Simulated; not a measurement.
In DFT-PBE with PAW potentials, RuO2 in the rutile structure (P4_2/mnm) relaxes to a = 4.522 Å, c = 3.120 Å. Ru has 6 nearest neighbours from 1.96 Å (octahedral); O has 3 nearest neighbours from 1.96 Å (trigonal planar). Against the elements it lies at -1.01 eV/atom, with no fitted shifts.

Electronic character: metallic (no gap). Gap from PBE with spin–orbit coupling: none (metallic).

The bulk modulus is 250 GPa.

Measured, for comparison: a (Å) 4.497 [room temperature; as given in Zenji Hiroi, Progress in Solid State Chemistry (2015), arXiv:1503.02262] against 4.522; c (Å) 3.105 [room temperature; as given in Zenji Hiroi, Progress in Solid State Chemistry (2015), arXiv:1503.02262] against 3.120; B₀ (GPa) 270 [room temperature; as given in YANLING LI, ZHI ZENG, International Journal of Modern Physics C (2008), arXiv:0807.3251] against 250. The calculation is for a static lattice.

The PBE relaxation kept the symmetry of its start. No spin polarisation was allowed. The references are the lowest solids computed at this level, not always the standard phases (solids in place of the gases). Scalar-relativistic: spin–orbit coupling is off unless named, which matters more the heavier the elements.

Potentials: the later of the program's two PAW sets.
